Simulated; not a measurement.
KNbO₃ (cubic perovskite): measured values beside static-lattice DFT from the program (plane waves, PAW), each functional on its own relaxed cell.

Basis and source of the measured values:
- a, V: high temperature; as given in Yubo Zhang, Jianwei Sun, John P. Perdew et al., Physical review. B. (2017), arXiv:1702.04817

| quantity | measured | HSE06 | PBE |
|---|---|---|---|
| a (Å) | 4.020 | 3.981 | 4.026 |
| V (Å³/atom) | 12.99 | 12.62 | 13.06 |

Where the basis is not the static lattice, differences also hold thermal and zero-point effects, which the calculations leave out.

Not the usual ambient phase: KNbO3, cubic perovskite. Unstable at this level: KNbO3, cubic perovskite with PBE. All cells were relaxed under the symmetry of their starts (and spin orders); stability against distortions was not tested throughout. Rows with no word on spin ran without spin polarisation. Scalar-relativistic: spin–orbit coupling is off unless named, which matters more the heavier the elements.

Potentials: the later of the program's two PAW sets.

The program is a plane-wave DFT code.
